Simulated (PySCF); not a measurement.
**C₄H₂: fields and orbitals**

For C₄H₂, the scripts below localise its valence orbitals, treat its π system by CASSCF and NEVPT2 and pull one bond apart with RHF, UHF and CASSCF.

Method: levels as typed in each script, gas phase, geometry from GFN2-xTB; program: PySCF 2.14.0.

## Step 1: The system as given

SMILES `C#CC#C`, 6 atoms, charge 0, spin multiplicity 1.

Bond lengths: C1–C2 1.204 Å, C1–H5 1.048 Å, C2–C3 1.360 Å, C3–C4 1.204 Å, C4–H6 1.048 Å. Angles: C2–C1–H5 180.0°, C1–C2–C3 180.0°, C2–C3–C4 180.0°, C3–C4–H6 180.0°.

Coordinates:

```mol
C4H2
  3D, bonds by distance, orders not assigned

  6  5  0  0  0  0  0  0  0  0999 V2000
    1.8840   -0.0000    0.0000 C   0  0
    0.6801    0.0003    0.0000 C   0  0
   -0.6801   -0.0003    0.0000 C   0  0
   -1.8840    0.0000    0.0000 C   0  0
    2.9323   -0.0003    0.0000 H   0  0
   -2.9323    0.0003    0.0000 H   0  0
  1  2  8  0
  2  3  8  0
  3  4  8  0
  1  5  8  0
  4  6  8  0
M  END
```

## Step 2: Localised orbitals (TPSS/def2-svp)

Contents of input.py:

```python
import numpy as np
from pyscf import gto, scf, dft, lo
from pyscf.data.elements import chemcore

def solve(mol, dm0=None, hcore=None):
    mf = (dft.UKS if mol.spin else dft.RKS)(mol, xc='tpss')
    mf.grids.level = 3
    mf = mf.density_fit(auxbasis='def2-universal-jkfit')
    mf.conv_tol, mf.max_cycle = 1e-8, 80
    if hcore is not None:
        mf.get_hcore = lambda *args: hcore
    mf.kernel(dm0)
    if not mf.converged:
        mf = mf.newton().run(mf.mo_coeff, mf.mo_occ, max_cycle=30)
    assert mf.converged, 'SCF not converged'
    return mf

mol = gto.M(atom='''
C      1.88397    -0.00002     0.00000
C      0.68014     0.00029     0.00000
C     -0.68014    -0.00029     0.00000
C     -1.88397     0.00002     0.00000
H      2.93228    -0.00033     0.00000
H     -2.93228     0.00033     0.00000
''', basis='def2-svp', charge=0, spin=0, verbose=4)
mf = solve(mol)
occ_all = mf.mo_coeff[:, mf.mo_occ > 0]
occ = occ_all[:, chemcore(mol):]
bo = lo.Boys(mol, occ)
loc = bo.kernel()
for _ in range(5):
    new, stable = bo.stability(return_status=True)
    if stable:
        break
    loc = bo.kernel(new)
fock, s = mf.get_fock(), mf.get_ovlp()
ortho = lo.orth_ao(mol, 'meta_lowdin')
labels = mol.ao_labels(fmt=None)
vir = loc[:, :0]
both = np.hstack([loc, vir])
p = (ortho.T @ s @ both) ** 2
pop = np.array([p[[l[0] == a for l in labels]].sum(0) for a in range(mol.natm)])
spd = np.array([[p[[l[0] == a and l[2][-1] == k for l in labels]].sum(0) for k in 'spd'] for a in range(mol.natm)])
eps = np.einsum('pi,pq,qi->i', both, fock, both)
for i in np.argsort(eps):
    top = np.argsort(-pop[:, i])[:3]
    print('%3d %s %9.4f Eh ' % (i + 1, 'occ' if i < loc.shape[1] else 'vir', eps[i]), '  '.join('%s%d %.3f' % (mol.atom_symbol(a), a + 1, pop[a, i]) for a in top))
np.savez('result.npz', c=both, nocc=loc.shape[1], pop=pop, spd=spd, eps=eps, e=mf.e_tot)
```

The run is started by

```
> OMP_NUM_THREADS=1 python input.py
```

What it wrote:

```text
[ENV] PYSCF_TMPDIR <dir>
[ENV] PYSCF_MAX_MEMORY 1375
[INPUT] verbose = 4
[INPUT] num. atoms = 6
[INPUT] num. electrons = 26
[INPUT] charge = 0
[INPUT] spin (= nelec alpha-beta = 2S) = 0
[INPUT] symmetry False subgroup None
[INPUT] Mole.unit = angstrom
[INPUT] Symbol           X                Y                Z      unit          X                Y                Z       unit  Magmom
[INPUT]  1 C      1.883970000000  -0.000020000000   0.000000000000 AA    3.560187326897  -0.000037794522   0.000000000000 Bohr   0.0
[INPUT]  2 C      0.680140000000   0.000290000000   0.000000000000 AA    1.285278326362   0.000548020576   0.000000000000 Bohr   0.0
[INPUT]  3 C     -0.680140000000  -0.000290000000   0.000000000000 AA   -1.285278326362  -0.000548020576   0.000000000000 Bohr   0.0
[INPUT]  4 C     -1.883970000000   0.000020000000   0.000000000000 AA   -3.560187326897   0.000037794522   0.000000000000 Bohr   0.0
[INPUT]  5 H      2.932280000000  -0.000330000000   0.000000000000 AA    5.541206120540  -0.000623609621   0.000000000000 Bohr   0.0
[INPUT]  6 H     -2.932280000000   0.000330000000   0.000000000000 AA   -5.541206120540   0.000623609621   0.000000000000 Bohr   0.0

nuclear repulsion = 77.6131881364296
number of shells = 30
number of NR pGTOs = 110
number of NR cGTOs = 66
basis = def2-svp
ecp = {}

******** <class 'pyscf.df.df_jk.DFRKS'> ********
method = DFRKS
initial guess = minao
damping factor = 0
level_shift factor = 0
DIIS = <class 'pyscf.scf.diis.CDIIS'>
diis_start_cycle = 1
diis_space = 8
diis_damp = 0
SCF conv_tol = 1e-08
SCF conv_tol_grad = None
SCF max_cycles = 80
direct_scf = False
XC library pyscf.dft.libxc version 7.0.0
    S. Lehtola, C. Steigemann, M. J.T. Oliveira, and M. A.L. Marques.,  SoftwareX 7, 1–5 (2018)
XC functionals = tpss
    J. Tao, J. P. Perdew, V. N. Staroverov, and G. E. Scuseria.,  Phys. Rev. Lett. 91, 146401 (2003)
    J. P. Perdew, J. Tao, V. N. Staroverov, and G. E. Scuseria.,  J. Chem. Phys. 120, 6898 (2004)
    J. Tao, J. P. Perdew, V. N. Staroverov, and G. E. Scuseria.,  Phys. Rev. Lett. 91, 146401 (2003)
    J. P. Perdew, J. Tao, V. N. Staroverov, and G. E. Scuseria.,  J. Chem. Phys. 120, 6898 (2004)
radial grids:
    Treutler-Ahlrichs [JCP 102, 346 (1995); DOI:10.1063/1.469408] (M4) radial grids

becke partition: Becke, JCP 88, 2547 (1988); DOI:10.1063/1.454033
pruning grids: <function nwchem_prune at 0xffb262797600>
grids dens level: 3
symmetrized grids: False
atomic radii adjust function: <function treutler_atomic_radii_adjust at 0xffb2627d4540>
small_rho_cutoff = 0
Set gradient conv threshold to 0.0001
Initial guess from minao.
tot grids = 76088
init E= -153.854492306734
  HOMO = -0.316937337213914  LUMO = -0.114682017169754  gap/eV = 5.50365
cycle= 1 E= -153.360238618103  delta_E= 0.494  |g|= 0.378  |ddm|= 3.25
  HOMO = -0.178998737635511  LUMO = -0.00619834701488845  gap/eV = 4.70214
cycle= 2 E= -153.362912961203  delta_E= -0.00267  |g|= 0.356  |ddm|= 0.907
  HOMO = -0.238856614472633  LUMO = -0.0546527998602846  gap/eV = 5.01244
cycle= 3 E= -153.392211462473  delta_E= -0.0293  |g|= 0.183  |ddm|= 0.505
  HOMO = -0.23963536097155  LUMO = -0.0544233813154253  gap/eV = 5.03987
cycle= 4 E= -153.400825137669  delta_E= -0.00861  |g|= 0.0165  |ddm|= 0.143
  HOMO = -0.237854566405278  LUMO = -0.0525026666810388  gap/eV = 5.04368
cycle= 5 E= -153.400891121551  delta_E= -6.6e-05  |g|= 0.00152  |ddm|= 0.0206
  HOMO = -0.238081230295531  LUMO = -0.0527809536079254  gap/eV = 5.04228
cycle= 6 E= -153.40089176925  delta_E= -6.48e-07  |g|= 0.000178  |ddm|= 0.00192
  HOMO = -0.238076252502847  LUMO = -0.0527731339806983  gap/eV = 5.04235
cycle= 7 E= -153.400891779161  delta_E= -9.91e-09  |g|= 4.85e-06  |ddm|= 0.000344
  HOMO = -0.238076500682533  LUMO = -0.0527736554395023  gap/eV = 5.04235
Extra cycle  E= -153.400891779149  delta_E= 1.16e-11  |g|= 8.29e-06  |ddm|= 1.75e-05
converged SCF energy = -153.400891779149

******** <class 'pyscf.lo.boys.Boys'> ********
conv_tol = 1e-06
conv_tol_grad = None
max_cycle = 100
max_stepsize = 0.05
max_iters = 20
kf_interval = 5
kf_trust_region = 5
ah_start_tol = 1000000000.0
ah_start_cycle = 1
ah_level_shift = 0
ah_conv_tol = 1e-12
ah_lindep = 1e-14
ah_max_cycle = 40
ah_trust_region = 3
init_guess = atomic
algorithm = ciah
Set conv_tol_grad to 0.000316228
Init f(x)= 47.180782077724  |g|= 37.6116
macro= 1  f(x)= 37.771297771113  delta_f= -9.40948  |g|= 21.2276  4 KF 19 Hx
macro= 2  f(x)= 33.549104696771  delta_f= -4.22219  |g|= 11.4502  3 KF 20 Hx
macro= 3  f(x)= 32.146196462327  delta_f= -1.40291  |g|= 5.44966  4 KF 17 Hx
macro= 4  f(x)= 32.115818365421  delta_f= -0.0303781  |g|= 0.0178424  4 KF 12 Hx
macro= 5  f(x)= 32.115822916387  delta_f= 4.55097e-06  |g|= 0.000343085  2 KF 9 Hx
macro= 6  f(x)= 32.11582293155  delta_f= 1.51637e-08  |g|= 0.000254928  1 KF 5 Hx
macro X = 6  f(x)= 32.11582293155  |g|= 0.000254928  12 intor 18 KF 82 Hx
stability: lowest eigs of H = [-25.95472884  -3.77648812  -3.54273899]
Boys wavefunction has an internal instability

******** <class 'pyscf.lo.boys.Boys'> ********
conv_tol = 1e-06
conv_tol_grad = None
max_cycle = 100
max_stepsize = 0.05
max_iters = 20
kf_interval = 5
kf_trust_region = 5
ah_start_tol = 1000000000.0
ah_start_cycle = 1
ah_level_shift = 0
ah_conv_tol = 1e-12
ah_lindep = 1e-14
ah_max_cycle = 40
ah_trust_region = 3
init_guess = atomic
algorithm = ciah
Set conv_tol_grad to 0.000316228
Init f(x)= 29.445480176785  |g|= 5.12508
macro= 1  f(x)= 28.856160998709  delta_f= -0.589319  |g|= 0.888432  3 KF 8 Hx
macro= 2  f(x)= 28.851031016666  delta_f= -0.00512998  |g|= 0.0995523  3 KF 6 Hx
macro= 3  f(x)= 28.851030807094  delta_f= -2.09572e-07  |g|= 7.50968e-05  2 KF 4 Hx
macro X = 3  f(x)= 28.851030807094  |g|= 7.50968e-05  6 intor 8 KF 18 Hx
stability: lowest eigs of H = [-3.77795836e+00 -3.77418493e+00 -1.04160454e-05]
Boys wavefunction has an internal instability

******** <class 'pyscf.lo.boys.Boys'> ********
conv_tol = 1e-06
conv_tol_grad = None
max_cycle = 100
max_stepsize = 0.05
max_iters = 20
kf_interval = 5
kf_trust_region = 5
ah_start_tol = 1000000000.0
ah_start_cycle = 1
ah_level_shift = 0
ah_conv_tol = 1e-12
ah_lindep = 1e-14
ah_max_cycle = 40
ah_trust_region = 3
init_guess = atomic
algorithm = ciah
Set conv_tol_grad to 0.000316228
Init f(x)= 28.310756007977  |g|= 1.59767
macro= 1  f(x)= 28.2261285763  delta_f= -0.0846274  |g|= 1.59767  2 KF 3 Hx
macro= 2  f(x)= 28.225822975413  delta_f= -0.000305601  |g|= 0.00126871  2 KF 5 Hx
macro= 3  f(x)= 28.225822975413  delta_f= 1.42109e-14  |g|= 8.12597e-06  1 KF 1 Hx
macro X = 3  f(x)= 28.225822975413  |g|= 8.12597e-06  6 intor 5 KF 9 Hx
stability: lowest eigs of H = [1.31958631e-08 1.06730390e-07 4.88558863e+00]
Boys wavefunction is stable in the internal stability analysis
  1 occ   -0.6113 Eh  C2 0.499  C3 0.499  H6 0.001
  4 occ   -0.5213 Eh  C4 0.582  H6 0.416  C3 0.001
  3 occ   -0.5213 Eh  C1 0.582  H5 0.416  C2 0.001
  5 occ   -0.4075 Eh  C2 0.490  C1 0.483  C3 0.014
  6 occ   -0.4075 Eh  C3 0.490  C4 0.483  C2 0.014
  7 occ   -0.4075 Eh  C3 0.490  C4 0.483  C2 0.014
  8 occ   -0.4075 Eh  C2 0.490  C1 0.483  C3 0.014
  9 occ   -0.4075 Eh  C2 0.490  C1 0.483  C3 0.014
  2 occ   -0.4075 Eh  C3 0.490  C4 0.483  C2 0.014
```

Run time: 6.8 s. Hardware: 1 thread of Arm Neoverse V1, shared host; peak memory 0.34 GiB.

## Step 3: What the saved matrices give

Foster–Boys orbitals, occupied:

- σ bond C2–C3 (C2 50 %, C3 50 %; −16.6 eV)
- σ bond C4–H6 (C4 58 %, H6 42 %; −14.2 eV)
- σ bond C1–H5 (C1 58 %, H5 42 %; −14.2 eV)
- bent (banana) bond C2–C1 (C2 49 %, C1 48 %; −11.1 eV)
- bent (banana) bond C3–C4 (C3 49 %, C4 48 %; −11.1 eV)
- bent (banana) bond C3–C4 (C3 49 %, C4 48 %; −11.1 eV)
- bent (banana) bond C2–C1 (C2 49 %, C1 48 %; −11.1 eV)
- bent (banana) bond C2–C1 (C2 49 %, C1 48 %; −11.1 eV)
- bent (banana) bond C3–C4 (C3 49 %, C4 48 %; −11.1 eV)

(Part 1 of 3 ends here.)
